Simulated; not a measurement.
Zr (hcp (Mg type)): measured values beside static-lattice DFT from the program (plane waves, PAW), each functional on its own relaxed cell.

Basis and source of the measured values:
- V: static lattice; 0 K; as given in K. Lejaeghere, V. Van Speybroeck, G. Van Oost et al., Critical reviews in solid state and materials sciences (2013), arXiv:1204.2733
- B₀: static lattice; 0 K; zero-point energy and finite temperature contributions removed; sources disagree; as given in Vázquez-Parga, Fernández-Martínez, Viñes, J. Chem. Theory Comput. (2023), doi:10.1021/acs.jctc.3c00612
- C11, C12, C13, C33, C44: 0 K or low temperature; 4 K; as given in Emmanuel Clouet, Physical Review B (2012), arXiv:1210.1082

```tsv
quantity	measured	LDA	PBE	PBEsol	r²SCAN	r²SCAN+D4
V (Å³/atom)	23.18	21.79	23.39	22.47	23.51	23.41
B₀ (GPa)	95.9	101	–	97.6	–	95.7
C11 (GPa)	155	128	–	135	–	146
C12 (GPa)	67.2	89.7	–	79.3	–	71.5
C13 (GPa)	64.6	81.0	–	72.7	–	63.3
C33 (GPa)	172	175	–	172	–	170
C44 (GPa)	36.3	18.0	–	22.5	–	31.2
```

Errors where the measurement is reduced to the static lattice: V: LDA -6.0 %, PBE 0.9 %, PBEsol -3.1 %, r²SCAN 1.5 %, r²SCAN+D4 1.0 %.

Where the basis is not the static lattice, differences also hold thermal and zero-point effects, which the calculations leave out.

All cells were relaxed under the symmetry of their starts (and spin orders); stability against distortions was not tested throughout. Rows with no word on spin ran without spin polarisation. Spin–orbit coupling is left out wherever it is not named.

Potentials: the earlier of the program's two PAW sets. The files were generated under PBE; for other functionals the program regenerates the frozen cores, and for LDA and PBEsol the local potential too.

The program is a plane-wave DFT code.
